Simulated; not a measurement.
# BLYP/cc-pVDZ run of C3H8O (1-propanol)

Aim: the energy change on altering one bond length of C3H8O (1-propanol) at BLYP/cc-pVDZ, from 2 runs. 

Program for the calculation: unnamed code.

57 further runs of the same task are left out: 57 set aside as unsound or not needed.

**Experimental background.**

The rotational constants of the Aa conformer, in which both the CCCO chain and the hydroxyl group are anti, are $A = 26401.4765 \pm 0.0025$ MHz, $B = 3802.15318 \pm 0.00036$ MHz and $C = 3549.45833 \pm 0.00049$ MHz in the ground state, from a fit of rotational spectra with Watson's A-reduced Hamiltonian in representation I$^r$ [1]. They include zero-point vibrational averaging, which typically puts such constants below those of the equilibrium structure by roughly 1 %, far more than the fitted uncertainties.

The dipole moment of the same conformer was measured through the Stark effect in a supersonic expansion, with a cavity Fourier transform microwave spectrometer; the components are $|\mu_a| = 0.3589 \pm 0.0007$ D and $|\mu_b| = 1.2820 \pm 0.0013$ D, with $\mu_c$ zero, and the total is $1.3312 \pm 0.0013$ D [1]. For the Ga conformer, with a gauche chain, a total of $1.4145 \pm 0.0017$ D is quoted from earlier Stark work [1]. The difference of 0.083 D is one between conformers, so each total needs a calculation at its own geometry.

Sources

[1] "Electric Dipole Moments from Stark Effect in Supersonic Expansion: n-Propanol, n-Butanol, and n-Butyl Cyanide" (2023, doi:10.3390/molecules28041692)

The runs below aren't set against these values.

### 1 The system as given

C3H8O has 12 atoms, charge 0, and is taken as a singlet. As SMILES, `CCCO`. The coordinates come from a PBE0-D4/def2-TZVP relaxation. This is one conformer, not always the lowest.

Bond lengths: C1–C2 1.519 Å, C2–C3 1.516 Å, C3–O4 1.412 Å, C1–H5 1.094 Å, C1–H6 1.092 Å, C1–H7 1.093 Å, C2–H8 1.097 Å, C2–H9 1.094 Å, C3–H10 1.101 Å, C3–H11 1.094 Å, O4–H12 0.961 Å. Some angles: C1–C2–C3 112.3°, C2–C3–O4 113.3°, C1–C2–H8 109.7°, C1–C2–H9 110.5°, C3–C2–H8 109.0°, C3–C2–H9 108.6°, C2–C1–H5 111.3°, C2–C1–H6 111.4°, C2–C1–H7 111.1°, C2–C3–H10 109.8°.

### 2 A single-point energy at BLYP/cc-pVDZ

Contents of run.yaml:

```yaml
crystal:
  periodic: [false, false, false]
  atoms:
    - {symbol: C, position_ang: [-0.969100, 1.139200, -0.250500]}
    - {symbol: C, position_ang: [-0.161900, 0.113800, 0.526800]}
    - {symbol: C, position_ang: [0.802100, -0.651000, -0.358500]}
    - {symbol: O, position_ang: [1.602700, -1.571400, 0.351900]}
    - {symbol: H, position_ang: [-1.556100, 0.666100, -1.042600]}
    - {symbol: H, position_ang: [-1.662800, 1.676100, 0.399200]}
    - {symbol: H, position_ang: [-0.316500, 1.879500, -0.721400]}
    - {symbol: H, position_ang: [-0.839700, -0.597900, 1.015100]}
    - {symbol: H, position_ang: [0.408200, 0.599300, 1.325000]}
    - {symbol: H, position_ang: [0.247500, -1.152600, -1.166000]}
    - {symbol: H, position_ang: [1.500700, 0.042600, -0.835000]}
    - {symbol: H, position_ang: [1.022000, -2.198800, 0.790000]}
basis:
  gaussian: {orbitals: cc-pVDZ}
hamiltonian: {xc: {name: BLYP}}
accuracy: high
output: {orbitals: {seedname: orbitals}}
```

Run with:

```sh
$ dft run run.yaml --threads 1 --pin off --max-ram 3480MiB --events-out events.jsonl --progress --plain --runs-dir runs
```

What it wrote:

```text
Warning: RAYON_NUM_THREADS=1 ignored (pool sized by the plan → 1); use --threads N
Functional definition: BLYP
  name "BLYP"
  parameter beta = 0.0042
  parameter a = 0.04918
  parameter b = 0.132
  parameter c = 0.2533
  parameter d = 0.349
  exchange = b88_x(beta = beta)
  correlation = lyp_c(a = a, b = b, c = c, d = d)
2363 factors; integrals over basis functions are off by at most 3.4e-9 eV
mean field evaluation 1: about -5273.8502 eV, gradient 7.1e1 eV
mean field evaluation 2: about -5256.3768 eV, gradient 1.1e2 eV
mean field evaluation 4: about -5285.7901 eV, gradient 6.1e0 eV
mean field evaluation 8: about -5285.8605 eV, gradient 9.4e-2 eV
mean field evaluation 16: about -5285.8605 eV, gradient 8.0e-6 eV
mean field -5285.86052350 eV, -194.2517913538 hartree, gradient 7.9e-8 eV, S^2 0.000000; 0 other end points of the search recorded, 0 dependent functions left out
reference -5285.86058184 eV, -194.2517934978 hartree; 17, 17 occupied and 79, 79 virtual orbitals, 2363 factors
Total energy: -5285.86058184 eV, -194.2517934978 hartree
```

Wall time 7.8 s (1 thread of Arm Neoverse V1, shared host); peak memory 0.27 GiB.

### 3 The distorted shape, same level

Contents of run.yaml:

```yaml
crystal:
  periodic: [false, false, false]
  atoms:
    - {symbol: C, position_ang: [-0.504541, 1.641119, -0.600980]}
    - {symbol: C, position_ang: [0.302659, 0.615719, 0.176320]}
    - {symbol: C, position_ang: [1.266659, -0.149081, -0.708980]}
    - {symbol: O, position_ang: [2.067259, -1.069481, 0.001420]}
    - {symbol: H, position_ang: [-1.091541, 1.168019, -1.393080]}
    - {symbol: H, position_ang: [-1.198241, 2.178019, 0.048720]}
    - {symbol: H, position_ang: [0.148059, 2.381419, -1.071880]}
    - {symbol: H, position_ang: [-0.375141, -0.095981, 0.664620]}
    - {symbol: H, position_ang: [0.872759, 1.101219, 0.974520]}
    - {symbol: H, position_ang: [0.712059, -0.650681, -1.516480]}
    - {symbol: H, position_ang: [1.965259, 0.544519, -1.185480]}
    - {symbol: H, position_ang: [1.022000, -2.198800, 0.790000]}
basis:
  gaussian:
    orbitals: cc-pVDZ
hamiltonian:
  xc: {name: BLYP}
accuracy: high
output: {orbitals: {seedname: orbitals}}
```

Run with:

```sh
$ dft run run.yaml --threads 1 --pin off --max-ram 3480MiB --events-out events.jsonl --progress --plain --runs-dir runs
```

What it wrote (excerpt; [...] marks lines left out):

```text
Warning: RAYON_NUM_THREADS=1 ignored (pool sized by the plan → 1); use --threads N
[... 9 set-up lines as earlier in the session ...]
2372 factors; integrals over basis functions are off by at most 3.6e-9 eV
mean field evaluation 1: about -5267.0418 eV, gradient 7.6e1 eV
mean field evaluation 2: about -5219.8332 eV, gradient 1.5e2 eV
mean field evaluation 4: about -5279.1754 eV, gradient 3.8e1 eV
mean field evaluation 8: about -5282.7313 eV, gradient 4.3e-1 eV
mean field evaluation 16: about -5282.7291 eV, gradient 9.3e-5 eV
mean field -5282.72907934 eV, -194.1367129034 hartree, gradient 3.9e-8 eV, S^2 0.000000; 0 other end points of the search recorded, 0 dependent functions left out
reference -5282.72913897 eV, -194.1367150947 hartree; 17, 17 occupied and 79, 79 virtual orbitals, 2372 factors
Total energy: -5282.72913897 eV, -194.1367150947 hartree
```

Run time: 8.1 s. Hardware: 1 thread of Arm Neoverse V1, shared host; peak memory 0.27 GiB.

### 4 Summary of results

Level: BLYP/cc-pVDZ.

```
                                                          quantity          value
                                         first shape: total energy  -194.25179 Eh
                                          first shape: HOMO energy       -5.56 eV
                                          first shape: LUMO energy        0.94 eV
                                        first shape: HOMO–LUMO gap        6.50 eV
                                     distorted shape: total energy  -194.13672 Eh
                                      distorted shape: HOMO energy       -5.41 eV
                                      distorted shape: LUMO energy       -3.82 eV
                                    distorted shape: HOMO–LUMO gap        1.59 eV
energy change with the O4–H12 bond stretched from 0.961 to 1.729 Å       3.131 eV
```

**Reading.** One bond (distorted shape) is far stretched, which a spin-restricted single reference describes badly; a broken-symmetry solution may lie lower. With the O4–H12 bond stretched from 0.961 to 1.729 Å the energy rises by 3.13 eV (72 kcal/mol). The first shape isn't relaxed at this level, so the change isn't measured from a minimum. A restricted reference can't describe the breaking bond well at this length.
